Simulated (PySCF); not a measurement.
## Working out the ionisation energy of F

F [He] 2s2 2p5 (2P) → F+ [He] 2s2 2p4 (3P). Computed with PySCF 2.14 in ANO-RCC-VTZP (4s3p2d1f, 30 functions), with scalar relativity by spin-free X2C-1e. Frozen: nothing. Energies in hartree (1 hartree = 27.21139 eV):

| part | F (lower) | F+ (upper) |
| --- | --- | --- |
| UHF | -99.502505 | -98.927041 |
| CCSD correlation | -0.215251 | -0.160326 |
| (T) | -0.003536 | -0.001912 |

Problem. What does Hartree-Fock give?

Solution. (-98.927041) − (-99.502505) = 0.575464 hartree = 15.659 eV.

Problem. What do CCSD and CCSD(T) give?

Solution. The CCSD correlation energies differ by 0.054925 hartree = 1.495 eV and the triples by 0.001624 hartree = 0.044 eV, so CCSD gives 17.154 eV and CCSD(T) 17.198 eV.

Measured between the centres of the two terms (NIST): 17.427 eV, so CCSD(T) (valence and next inner shell) is off by -0.229 eV.

What remains against the reference includes basis incompleteness and higher excitations.
